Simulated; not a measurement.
# BH₂− (singlet): from Hartree-Fock to the top rungs at distance B1–H2 = 1.719 Å, aug-cc-pVDZ, part 2 of 2

Gaussian basis; aug-cc-pVDZ, core rule «outside noble gas», up to 1 orbitals frozen. Earlier steps stand in the parts before.

## Step 12: CASSCF and MRCISD+Q, 6 electrons in 6 orbitals

Input file in.yaml:

```yaml
crystal:
  periodic: [false, false, false]
  atoms:
    - {symbol: B, position_ang: [0.000000, -0.146708, 0.028814]}
    - {symbol: H, position_ang: [0.000000, 0.935293, -1.306939]}
    - {symbol: H, position_ang: [0.000000, 0.638274, 0.997890]}
basis:
  gaussian: {orbitals: aug-cc-pVDZ}
total_charge: -1
correlation: {method: fic_mrcisd_q, electrons: outside_noble_gas, active_space: {window: {electrons: 6, orbitals: 6}, shells: [{species: B, l: s, shell: 2}, {species: B, l: p, shell: 2}, {species: H, l: s, shell: 1}]}}
```

The run is started by

```
$ dft run in.yaml --threads 1 --pin off --events-out ev --progress --plain --max-ram 4096MiB --backend cpu
```

What it wrote (excerpt; [...] marks lines left out):

```text
Functional definition: HF
  name "HF"
  cite "Fock, Z. Phys. 61, 126 (1930) doi:10.1007/BF01340294"
  parent pbe
[...]
675 factors; integrals over basis functions are off by at most 2.2e-7 eV
[...]
mean field -698.86423440 eV, -25.6827869069 hartree, gradient 2.1e-6 eV, S^2 0.000000; 4 other end points of the search recorded, 0 dependent functions left out; unrestricted orbitals would lower it
reference -698.86423440 eV, -25.6827869069 hartree; 4, 4 occupied and 37, 37 virtual orbitals, 675 factors
state -700.32522931 eV, -25.7364774797 hartree
contracted CI cycle   1: correlation 0.00000000 eV, 0.0000000000 hartree, residual 1.04e1 eV
contracted CI cycle   2: correlation -2.03593440 eV, -0.0748192090 hartree, residual 2.69e0 eV
contracted CI cycle   3: correlation -2.17455612 eV, -0.0799134635 hartree, residual 7.24e-1 eV
contracted CI cycle   4: correlation -2.18744024 eV, -0.0803869463 hartree, residual 2.65e-1 eV
contracted CI cycle   5: correlation -2.18925954 eV, -0.0804538041 hartree, residual 1.07e-1 eV
contracted CI cycle   6: correlation -2.18955787 eV, -0.0804647677 hartree, residual 4.19e-2 eV
contracted CI cycle   7: correlation -2.18960195 eV, -0.0804663874 hartree, residual 1.54e-2 eV
contracted CI cycle   8: correlation -2.18960743 eV, -0.0804665888 hartree, residual 5.04e-3 eV
contracted CI cycle   9: correlation -2.18960804 eV, -0.0804666112 hartree, residual 1.82e-3 eV
contracted CI cycle  10: correlation -2.18960811 eV, -0.0804666140 hartree, residual 6.48e-4 eV
state -700.32522931 eV, -25.7364774797 hartree; corrected -702.65082868 eV, -25.8219416800 hartree
Total energy: -702.65082868 eV, -25.8219416800 hartree
Checks for a lower state left out: starts, orbital_swaps
```

Wall time 0.78 s (1 thread of AMD EPYC 7R13, shared host).

From the report: 200 determinants; active occupations 1.98, 1.95, 1.90, 0.10, 0.05, 0.02.

## Step 13: CASSCF and NEVPT2, 6 electrons in 6 orbitals

Input file in.yaml:

```yaml
crystal:
  periodic: [false, false, false]
  atoms:
    - {symbol: B, position_ang: [0.000000, -0.146708, 0.028814]}
    - {symbol: H, position_ang: [0.000000, 0.935293, -1.306939]}
    - {symbol: H, position_ang: [0.000000, 0.638274, 0.997890]}
basis:
  gaussian: {orbitals: aug-cc-pVDZ}
total_charge: -1
correlation: {method: sc_nevpt2, electrons: outside_noble_gas, active_space: {window: {electrons: 6, orbitals: 6}, shells: [{species: B, l: s, shell: 2}, {species: B, l: p, shell: 2}, {species: H, l: s, shell: 1}]}}
```

Same command.

What it wrote:

```text
Functional definition: HF
  name "HF"
  cite "Fock, Z. Phys. 61, 126 (1930) doi:10.1007/BF01340294"
  parent pbe
  exchange = exact_x
  correlation = 0
675 factors; integrals over basis functions are off by at most 2.2e-7 eV
mean field evaluation 1: about -697.6648 eV, gradient 1.2e1 eV
mean field evaluation 2: about -697.6647 eV, gradient 1.2e1 eV
mean field evaluation 4: about -698.8100 eV, gradient 1.7e0 eV
mean field evaluation 8: about -698.8642 eV, gradient 2.9e-3 eV
mean field evaluation 16: about -695.0818 eV, gradient 1.9e-2 eV
mean field evaluation 32: about -694.8467 eV, gradient 5.1e0 eV
mean field -698.86423440 eV, -25.6827869069 hartree, gradient 2.1e-6 eV, S^2 0.000000; 4 other end points of the search recorded, 0 dependent functions left out; unrestricted orbitals would lower it
reference -698.86423440 eV, -25.6827869069 hartree; 4, 4 occupied and 37, 37 virtual orbitals, 675 factors
state -700.32522931 eV, -25.7364774797 hartree
state -700.32522931 eV, -25.7364774797 hartree; corrected -701.87788950 eV, -25.7935366891 hartree
Total energy: -701.87788950 eV, -25.7935366891 hartree
Checks for a lower state left out: starts, orbital_swaps
```

It took 0.42 s on 1 thread of AMD EPYC 7R13, shared host.

From the report: 200 determinants; active occupations 1.98, 1.95, 1.90, 0.10, 0.05, 0.02.

## Step 14: Full CI

Input file in.yaml:

```yaml
crystal:
  periodic: [false, false, false]
  atoms:
    - {symbol: B, position_ang: [0.000000, -0.146708, 0.028814]}
    - {symbol: H, position_ang: [0.000000, 0.935293, -1.306939]}
    - {symbol: H, position_ang: [0.000000, 0.638274, 0.997890]}
basis:
  gaussian: {orbitals: aug-cc-pVDZ}
total_charge: -1
correlation: {method: fci, electrons: outside_noble_gas}
```

The run is started by

```
$ dft run in.yaml --threads 2 --pin off --events-out ev --progress --plain --max-ram 24576MiB --backend cuda --devices 0, --max-vram 18GiB
```

What it wrote:

```text
Functional definition: HF
  name "HF"
  cite "Fock, Z. Phys. 61, 126 (1930) doi:10.1007/BF01340294"
  parent pbe
  exchange = exact_x
  correlation = 0
675 factors; integrals over basis functions are off by at most 2.2e-7 eV
mean field evaluation 1: about -697.6648 eV, gradient 1.2e1 eV
mean field evaluation 2: about -697.6647 eV, gradient 1.2e1 eV
mean field evaluation 4: about -698.8100 eV, gradient 1.7e0 eV
mean field evaluation 8: about -698.8642 eV, gradient 2.9e-3 eV
mean field evaluation 16: about -695.0818 eV, gradient 1.9e-2 eV
mean field evaluation 32: about -694.8467 eV, gradient 5.1e0 eV
mean field -698.86423440 eV, -25.6827869069 hartree, gradient 2.1e-6 eV, S^2 0.000000; 4 other end points of the search recorded, 0 dependent functions left out; unrestricted orbitals would lower it
1 core orbitals not correlated: weight in the atoms' cores, before any rotation towards them, 1.000 or more for the frozen orbitals, at most 0.000 for the correlated occupied ones
reference -698.86423440 eV, -25.6827869069 hartree; 3, 3 occupied and 37, 37 virtual orbitals, 675 factors
state -702.65250443 eV, -25.8220032627 hartree
Total energy: -702.65250443 eV, -25.8220032627 hartree
```

Wall time 30 s (1 × H100 (card shared with other runs) with 2 threads of AMD EPYC 7R13, shared host); peak host memory 0.79 GiB.

From the report: 48,998,162 determinants, symmetry A'.

## Step 15: How many determinants matter

Natural occupations of the FCI state about the gap (report; correlated orbitals 1 to 10): 1.952, 1.920, 1.859, 0.075, 0.059, 0.038, 0.024, 0.014, 0.013, 0.008. The count of effectively unpaired electrons, Σ n²(2 − n)², is 0.15; a single determinant of this spin has 0.

## Step 16: All levels against the top one

The yardstick is full CI for this spin, exact in this basis with these frozen cores. Rows without a time come out of other runs: HF, MP2 and CCSD of CCSD(T), CCSDT of CCSDT(Q), CASSCF and MRCISD of the multireference runs. The times of RCCSD(T), UCCSD(T) include forces.

Differences are taken before rounding.

```tsv
method	energy from the lowest RHF (kcal/mol)	from FCI (kcal/mol)	time
RHF	0.00	+87.36	
UHF	-5.56	+81.80	
RMP2	-65.31	+22.05	
UMP2	-63.58	+23.78	
CISD	-79.29	+8.07	0.42 s
RCCSD	-83.72	+3.64	
UCCSD	-83.37	+3.99	
RCCSD(T)	-86.53	+0.83	0.67 s
UCCSD(T)	-86.10	+1.26	3.3 s
BCCD(T)	-86.52	+0.83	0.45 s
RCCSDT	-87.20	+0.16	
UCCSDT	-87.17	+0.19	
RCCSDT(Q)	-87.33	+0.03	2 s
UCCSDT(Q)	-87.34	+0.02	14 s
RCCSDTQ	-87.36	0.00	10 s (GPU)
CASSCF pair	-12.54	+74.82	
NEVPT2 pair	-66.71	+20.65	0.54 s
MRCISD pair	-81.42	+5.94	
MRCISD+Q pair	-87.72	-0.36	0.84 s
CASSCF valence	-33.69	+53.67	
NEVPT2 valence	-69.50	+17.86	0.42 s
MRCISD valence	-84.18	+3.17	
MRCISD+Q valence	-87.32	+0.04	0.78 s
FCI	-87.36	0	30 s (GPU)
```

Some runs used a GPU and others CPU threads alone; cost is compared among the CPU runs only.

Among the levels timed on like hardware, those that no quicker one beats, quickest first: CISD (0.42 s, +8.07 kcal/mol); BCCD(T) (0.45 s, +0.83 kcal/mol); RCCSD(T) (0.67 s, +0.83 kcal/mol); MRCISD+Q valence (0.78 s, +0.04 kcal/mol); RCCSDT(Q) (2 s, +0.03 kcal/mol); UCCSDT(Q) (14 s, +0.02 kcal/mol). Runs this short are mostly start-up, so their order is noise.

## Step 17: Summary of results

What follows sums up all 2 parts.

| quantity | value |
| --- | --- |
| FCI below the RHF energy | -3.7883 eV |
| RMP2 from FCI | +22.05 kcal/mol |
| UMP2 from FCI | +23.78 kcal/mol |
| RCCSD from FCI | +3.64 kcal/mol |
| RCCSD(T) from FCI | +0.83 kcal/mol |
| UCCSD(T) from FCI | +1.26 kcal/mol |
| RCCSDT(Q) from FCI | +0.03 kcal/mol |
| UCCSDT(Q) from FCI | +0.02 kcal/mol |
| NEVPT2 pair from FCI | +20.65 kcal/mol |
| MRCISD+Q pair from FCI | -0.36 kcal/mol |
| NEVPT2 valence from FCI | +17.86 kcal/mol |
| levels within 1 kcal/mol (43 meV) | RCCSD(T), BCCD(T), RCCSDT, UCCSDT, RCCSDT(Q), UCCSDT(Q), RCCSDTQ, MRCISD+Q pair, MRCISD+Q valence |
| T1 diagnostic | 0.017 |
| effectively unpaired electrons | 0.15 |

**Reading.** RCCSD(T) lands +0.83 kcal/mol from the yardstick (1.0 % of the correlation energy). MRCISD+Q pair falls below full CI: the +Q correction isn't variational, and the cores differ from full CI's. One determinant dominates. Of the multireference levels listed MRCISD+Q valence comes nearest in total energy (+0.04 kcal/mol), which doesn't show that its space is the better one. These misses are within one basis, not against nature.
